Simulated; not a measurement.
According to r²SCAN+D4 (plane waves, PAW), ZrS2 in the CdI2 type structure (P-3m1) relaxes to a = 3.680 Å, c = 5.933 Å. Zr has 6 nearest neighbours from 2.57 Å (octahedral); S has 3 nearest neighbours from 2.57 Å (trigonal pyramidal). Against the elements it lies at -1811 meV/atom, with no fitted shifts.

It is gapped at this level: 1.26 eV (indirect). The valence maximum lies on the K–Γ line, 83 % of the way from K and the conduction minimum at L (3 equivalent valleys). HSE06 on the same cell gives 1.75 eV. Gap from r²SCAN+D4 with spin–orbit coupling: 1.25 eV. The electron mass is 0.33, 1.0, 2.7 mₑ (principal values).

An equation-of-state fit gives a bulk modulus of 23.3 GPa. Bader charges are Zr +2.20, S -1.10 e.

Measured, for comparison: gap (eV) 1.70 [fundamental, indirect; temperature not stated; as given in Miłosz Rybak, Tomasz Woźniak, Magdalena Birowska et al., Nanomaterials (2022), arXiv:2210.12074] against 1.26 (1.25 with spin–orbit coupling); HSE06 1.75; a (Å) 3.662 [temperature not stated; as given in Torbjörn Björkman, The Journal of Chemical Physics (2014), arXiv:1406.2436] against 3.680; c (Å) 5.805 [temperature not stated; as given in Torbjörn Björkman, The Journal of Chemical Physics (2014), arXiv:1406.2436] against 5.933. The calculation is for a static lattice.

Symmetry was held in the r²SCAN+D4 relaxation. The run is not spin-polarised. The references are the lowest solids computed at this level, not always the standard phases. Scalar-relativistic: spin–orbit coupling is off unless named, which matters more the heavier the elements.

Potentials: the later of the program's two PAW sets.
